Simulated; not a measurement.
With the unnamed program at the LDA level (PAW), MgB$_{2}$ in the hexagonal phase (P6/mmm; Mg on 1a, B on 2d) relaxes to a = 3.033 Å, c = 3.465 Å. Against the elements it lies at -0.15 eV/atom, with no fitted shifts.

Electronic character: metallic (no gap).

The bulk modulus is 154 GPa. The relaxed-ion elastic constants in GPa are C11 = 454, C12 = 67.0, C13 = 39.2, C33 = 280, C44 = 78.4. The elastic constants imply a Debye temperature near 1070 K. The phonon dispersion is stable (no imaginary branch). The highest mode at Γ lies at 21.20 THz.

Measured, for comparison: ΔH_f (eV/atom) -0.32 [room temperature; 298 K; as given in Amanda Wang, Ryan Kingsbury, Matthew McDermott et al., Scientific Reports (2021), doi:10.1038/s41598-021-94550-5] against -0.15. The calculation is for a static lattice.

Symmetry was held in the LDA relaxation. As this level gives no gap, shear constants depend on the k-mesh and smearing (Fermi–Dirac, 0.1 eV here). As this level gives no gap, phonon frequencies hold no LO–TO term and depend on the k-mesh and smearing (Fermi–Dirac, 0.1 eV here). On the denser mesh and wider smearing of the elastic run this cell carries a stress of 0.8 GPa. The references are the lowest solids computed at this level, not always the standard phases.

Potentials: the later of the program's two PAW sets.
